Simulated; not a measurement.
**Question.** MgF$_{2}$ (rutile, P4_2/mnm) is relaxed with plane-wave PAW PBEsol. What lattice parameters of the conventional cell result?

**Answer.** a = 4.638 Å, c = 3.062 Å.

**Question.** Give the free coordinates with the occupied sites.

**Answer.** In one choice of origin and axes:

```
atom  site  symmetry       x       y       z
----  ----  --------  ------  ------  ------
Mg      2a      m.mm  0.0000  0.0000  0.0000
F       4f      m.2m  0.3034  0.3034  0.0000
```

**Question.** Is it a metal or does it have a gap at this level?

**Answer.** A gap of 6.89 eV, direct.

Measured, for comparison: gap (eV) 12.40 [temperature not stated; as given in Andrés Aguado, Andrés Ayuela, José M. López et al., Journal of the Physical Society of Japan (1999), arXiv:cond-mat/9901145] against 6.89. The calculation is for a static lattice.

Symmetry was held in the PBEsol relaxation.

Potentials: the later of the program's two PAW sets.
